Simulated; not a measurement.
System: rock-salt SrTe. Method: LDA (plane waves, PAW).

Settings: plane-wave cutoff 500 eV, 8×8×8 k mesh, gaussian smearing 0.02 eV, scalar-relativistic PAW data made under PBE.

Computed at the level's own relaxed cell.

Problem. Give the computed volume per atom, lattice constant a and band gap.

Solution. 
- volume per atom = 34.75 Å³/atom
- lattice constant a = 6.526 Å
- band gap = 1.44 eV (on the SCF k mesh)

Measured, for comparison: equilibrium volume per atom 36.91 Å³/atom (temperature not stated, not corrected to a static lattice; as tabulated in Roshan et al. (2021), arXiv:2110.13857); lattice constant a 6.659 Å (temperature not stated, not corrected to a static lattice, our sources range from 6.640 to 6.659; as tabulated in Roshan et al. (2021), arXiv:2110.13857). Computed (rounded) less measured: equilibrium volume per atom -5.9 %, lattice constant a -2.0 % (-1.7 % to -2.0 % over the range). A static lattice is as a rule a little smaller and stiffer than an uncorrected measurement, which narrows the difference in the lattice constant a and would widen misses of the other sign.

Spin–orbit coupling is not included; with these elements it can move the gap by several tenths of an eV or more.

Cost on a shared machine: roughly 7 core-seconds.
